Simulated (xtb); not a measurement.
xtb input (GFN2-xTB):

```bash
xtb mol.xyz --gfn 2 --sp --chrg -1 --uhf 0
```
mol.xyz:
```
4

C     -0.03124793    -0.06375843    -1.25786558
C      0.00426770    -0.02343511    -0.00300284
H      0.07165628    -0.76285566    -2.05909856
O      0.01127814     0.16075211     1.20303864
```

Output:

```
-----------------------------------------------------------
     |                   =====================                   |
     |                           x T B                           |
     |                   =====================                   |
     |                         S. Grimme                         |
     |          Mulliken Center for Theoretical Chemistry        |
     |                    University of Bonn                     |
      -----------------------------------------------------------

   xtb is free software: you can redistribute it and/or modify it under
   the terms of the GNU Lesser General Public License as published by
   the Free Software Foundation, either version 3 of the License, or
   (at your option) any later version.

   xtb is distributed in the hope that it will be useful,
   but WITHOUT ANY WARRANTY; without even the implied warranty of
   MERCHANTABILITY or FITNESS FOR A PARTICULAR PURPOSE.  See the
   GNU Lesser General Public License for more details.

   Cite this work as:
   * C. Bannwarth, E. Caldeweyher, S. Ehlert, A. Hansen, P. Pracht,
     J. Seibert, S. Spicher, S. Grimme, WIREs Comput. Mol. Sci., 2020, 11,
     e01493. DOI: 10.1002/wcms.1493

   for GFN2-xTB:
   * C. Bannwarth, S. Ehlert and S. Grimme., J. Chem. Theory Comput., 2019,
     15, 1652-1671. DOI: 10.1021/acs.jctc.8b01176
   for GFN1-xTB:
   * S. Grimme, C. Bannwarth, P. Shushkov, J. Chem. Theory Comput., 2017,
     13, 1989-2009. DOI: 10.1021/acs.jctc.7b00118
   for GFN0-xTB:
   * P. Pracht, E. Caldeweyher, S. Ehlert, S. Grimme, ChemRxiv, 2019, preprint.
     DOI: 10.26434/chemrxiv.8326202.v1
   for GFN-FF:
   * S. Spicher and S. Grimme, Angew. Chem. Int. Ed., 2020, 59, 15665-15673.
     DOI: 10.1002/anie.202004239

   for ALPB and GBSA implicit solvation:
   * S. Ehlert, M. Stahn, S. Spicher, S. Grimme, J. Chem. Theory Comput.,
     2021, 17, 4250-4261. DOI: 10.1021/acs.jctc.1c00471

   for ddCOSMO and CPCM-X implicit solvation:
   * M. Stahn, S. Ehlert, S. Grimme, J. Phys. Chem. A,
     2023, XX, XXXX-XXXX. DOI: 10.1021/acs.jpca.3c04382

   for DFT-D4:
   * E. Caldeweyher, C. Bannwarth and S. Grimme, J. Chem. Phys., 2017,
     147, 034112. DOI: 10.1063/1.4993215
   * E. Caldeweyher, S. Ehlert, A. Hansen, H. Neugebauer, S. Spicher,
     C. Bannwarth and S. Grimme, J. Chem. Phys., 2019, 150, 154122.
     DOI: 10.1063/1.5090222
   * E. Caldeweyher, J.-M. Mewes, S. Ehlert and S. Grimme, Phys. Chem. Chem. Phys.
     2020, 22, 8499-8512. DOI: 10.1039/D0CP00502A

   for sTDA-xTB:
   * S. Grimme and C. Bannwarth, J. Chem. Phys., 2016, 145, 054103.
     DOI: 10.1063/1.4959605

   in the mass-spec context:
   * V. Asgeirsson, C. Bauer and S. Grimme, Chem. Sci., 2017, 8, 4879.
     DOI: 10.1039/c7sc00601b
   * J. Koopman and S. Grimme, ACS Omega 2019, 4, 12, 15120-15133.
     DOI: 10.1021/acsomega.9b02011

   for metadynamics refer to:
   * S. Grimme, J. Chem. Theory Comput., 2019, 155, 2847-2862
     DOI: 10.1021/acs.jctc.9b00143

   for SPH calculations refer to:
   * S. Spicher and S. Grimme, J. Chem. Theory Comput., 2021, 17, 1701-1714
     DOI: 10.1021/acs.jctc.0c01306

   for ONIOM refer to:
   * C. Plett, A. Katbashev, S. Ehlert, S. Grimme, M. Bursch,
     Phys. Chem. Chem. Phys., 2023, 25, 17860-17868. DOI: 10.1039/D3CP02178E

   for DIPRO refer to:
   * J. Kohn, N. Gildemeister, S. Grimme, D. Fazzi, A. Hansen,
     J. Chem. Phys., 2023, just accepted.

   for PTB refer to:
   * S. Grimme, M. Mueller, A. Hansen, J. Chem. Phys., 2023, 158, 124111.
     DOI: 10.1063/5.0137838

   with help from (in alphabetical order)
   P. Atkinson, C. Bannwarth, F. Bohle, G. Brandenburg, E. Caldeweyher
   M. Checinski, S. Dohm, S. Ehlert, S. Ehrlich, I. Gerasimov, C. Hölzer
   A. Katbashev, J. Kohn, J. Koopman, C. Lavigne, S. Lehtola, F. März, M. Müller,
   F. Musil, H. Neugebauer, J. Pisarek, C. Plett, P. Pracht, F. Pultar,
   J. Seibert, P. Shushkov, S. Spicher, M. Stahn, M. Steiner, T. Strunk,
   J. Stückrath, T. Rose, and J. Unsleber

   ID    Z sym.   atoms
    1    6 C      1, 2
    2    1 H      3
    3    8 O      4

           -------------------------------------------------
          |                Calculation Setup                |
           -------------------------------------------------

           -------------------------------------------------
          |                 G F N 2 - x T B                 |
           -------------------------------------------------

        Reference                      10.1021/acs.jctc.8b01176
      * Hamiltonian:
        H0-scaling (s, p, d)           1.850000    2.230000    2.230000
        zeta-weighting                 0.500000
      * Dispersion:
        s8                             2.700000
        a1                             0.520000
        a2                             5.000000
        s9                             5.000000
      * Repulsion:
        kExp                           1.500000    1.000000
        rExp                           1.000000
      * Coulomb:
        alpha                          2.000000
        third order                    shell-resolved
        anisotropic                    true
        a3                             3.000000
        a5                             4.000000
        cn-shift                       1.200000
        cn-exp                         4.000000
        max-rad                        5.000000

          ...................................................
          :                      SETUP                      :
          :.................................................:
          :  # basis functions                  13          :
          :  # atomic orbitals                  13          :
          :  # shells                            7          :
          :  # electrons                        16          :
          :  max. iterations                   250          :
          :  Hamiltonian                  GFN2-xTB          :
          :  restarted?                      false          :
          :  GBSA solvation                  false          :
          :  PC potential                    false          :
          :  electronic temp.          300.0000000     K    :
          :  accuracy                    1.0000000          :
          :  -> integral cutoff          0.2500000E+02      :
          :  -> integral neglect         0.1000000E-07      :
          :  -> SCF convergence          0.1000000E-05 Eh   :
          :  -> wf. convergence          0.1000000E-03 e    :
          :  Broyden damping             0.4000000          :
          :  net charge                         -1          :
          :  unpaired electrons                  0          :
          ...................................................

 iter      E             dE          RMSdq      gap      omega  full diag
   1     -9.0372989 -0.903730E+01  0.876E+00    5.87       0.0  T
   2     -9.0434260 -0.612709E-02  0.574E+00    5.05       1.0  T
   3     -9.0628171 -0.193911E-01  0.393E+00    5.55       1.0  T
   4     -9.0973745 -0.345574E-01  0.975E-01    5.23       1.0  T
   5     -9.0978275 -0.452991E-03  0.122E-01    5.20       1.0  T
   6     -9.0978428 -0.152922E-04  0.390E-02    5.21       1.3  T
   7     -9.0978441 -0.132029E-05  0.122E-02    5.21       4.1  T
   8     -9.0978443 -0.263364E-06  0.228E-03    5.21      22.0  T
   9     -9.0978444 -0.134228E-07  0.110E-03    5.21      45.4  T
  10     -9.0978444 -0.134247E-08  0.153E-04    5.21     326.7  T
  11     -9.0978444 -0.166622E-10  0.129E-04    5.21     387.0  T

   *** convergence criteria satisfied after 11 iterations ***

         #    Occupation            Energy/Eh            Energy/eV
      -------------------------------------------------------------
         1        2.0000           -0.4091694             -11.1341
         2        2.0000           -0.3179296              -8.6513
         3        2.0000           -0.2641706              -7.1884
         4        2.0000           -0.2245389              -6.1100
         5        2.0000           -0.2199730              -5.9858
         6        2.0000           -0.2052849              -5.5861
         7        2.0000           -0.0764772              -2.0811
         8        2.0000           -0.0701042              -1.9076 (HOMO)
         9                          0.1212649               3.2998 (LUMO)
        10                          0.1580761               4.3015
        11                          0.4184180              11.3857
        12                          0.6923548              18.8399
        13                          1.4753445              40.1462
      -------------------------------------------------------------
                  HL-Gap            0.1913691 Eh            5.2074 eV
             Fermi-level            0.0255804 Eh            0.6961 eV

 SCC (total)                   0 d,  0 h,  0 min,  0.003 sec
 SCC setup                      ...        0 min,  0.000 sec (  3.063%)
 Dispersion                     ...        0 min,  0.000 sec (  0.910%)
 classical contributions        ...        0 min,  0.000 sec (  1.962%)
 integral evaluation            ...        0 min,  0.000 sec ( 12.448%)
 iterations                     ...        0 min,  0.002 sec ( 55.838%)
 molecular gradient             ...        0 min,  0.001 sec ( 20.504%)
 printout                       ...        0 min,  0.000 sec (  4.888%)

         :::::::::::::::::::::::::::::::::::::::::::::::::::::
         ::                     SUMMARY                     ::
         :::::::::::::::::::::::::::::::::::::::::::::::::::::
         :: total energy              -8.965778692756 Eh    ::
         :: gradient norm              0.085081584729 Eh/a0 ::
         :: HOMO-LUMO gap              5.207417677357 eV    ::
         ::.................................................::
         :: SCC energy                -9.097844379593 Eh    ::
         :: -> isotropic ES            0.187541556220 Eh    ::
         :: -> anisotropic ES          0.014091318397 Eh    ::
         :: -> anisotropic XC          0.003453175398 Eh    ::
         :: -> dispersion             -0.001532620102 Eh    ::
         :: repulsion energy           0.132065686836 Eh    ::
         :: add. restraining           0.000000000000 Eh    ::
         :: total charge              -1.000000000000 e     ::
         :::::::::::::::::::::::::::::::::::::::::::::::::::::

           -------------------------------------------------
          |                Property Printout                |
           -------------------------------------------------

    * Orbital Energies and Occupations

         #    Occupation            Energy/Eh            Energy/eV
      -------------------------------------------------------------
         1        2.0000           -0.4091694             -11.1341
         2        2.0000           -0.3179296              -8.6513
         3        2.0000           -0.2641706              -7.1884
         4        2.0000           -0.2245389              -6.1100
         5        2.0000           -0.2199730              -5.9858
         6        2.0000           -0.2052849              -5.5861
         7        2.0000           -0.0764772              -2.0811
         8        2.0000           -0.0701042              -1.9076 (HOMO)
         9                          0.1212649               3.2998 (LUMO)
        10                          0.1580761               4.3015
        11                          0.4184180              11.3857
        12                          0.6923548              18.8399
        13                          1.4753445              40.1462
      -------------------------------------------------------------
                  HL-Gap            0.1913691 Eh            5.2074 eV
             Fermi-level            0.0255804 Eh            0.6961 eV
Note: The following floating-point exceptions are signalling: IEEE_DENORMAL
normal termination of xtb

     #   Z          covCN         q      C6AA      α(0)
     1   6 C        1.908    -0.385    43.546    10.657
     2   6 C        1.836     0.094    28.819     8.673
     3   1 H        0.927    -0.097     5.443     3.648
     4   8 O        0.856    -0.613    26.432     6.893

 Mol. C6AA /au·bohr⁶  :        375.414901
 Mol. C8AA /au·bohr⁸  :       9075.089219
 Mol. α(0) /au        :         29.871246

Wiberg/Mayer (AO) data.
largest (>0.10) Wiberg bond orders for each atom

 ---------------------------------------------------------------------------
     #   Z sym  total        # sym  WBO       # sym  WBO       # sym  WBO
 ---------------------------------------------------------------------------
     1   6 C    3.748 --     2 C    2.402     3 H    0.959     4 O    0.388
     2   6 C    3.929 --     1 C    2.402     4 O    1.512
     3   1 H    0.991 --     1 C    0.959
     4   8 O    1.917 --     2 C    1.512     1 C    0.388
 ---------------------------------------------------------------------------

Topologies differ in total number of bonds
Writing topology from bond orders to xtbtopo.mol

molecular dipole:
                 x           y           z       tot (Debye)
 q only:       -0.003      -0.005      -0.103
   full:        0.035      -0.225      -0.196       0.763
molecular quadrupole (traceless):
                xx          xy          yy          xz          yz          zz
 q only:        3.529       0.018       3.140      -0.049      -1.613      -6.669
  q+dip:        2.523      -0.052       2.775      -0.244      -0.131      -5.298
   full:        3.254      -0.041       3.400      -0.265      -0.401      -6.654

           -------------------------------------------------
          | TOTAL ENERGY               -8.965778692756 Eh   |
          | GRADIENT NORM               0.085081584729 Eh/α |
          | HOMO-LUMO GAP               5.207417677357 eV   |
           -------------------------------------------------

------------------------------------------------------------------------
------------------------------------------------------------------------
 total:
 SCF:
```
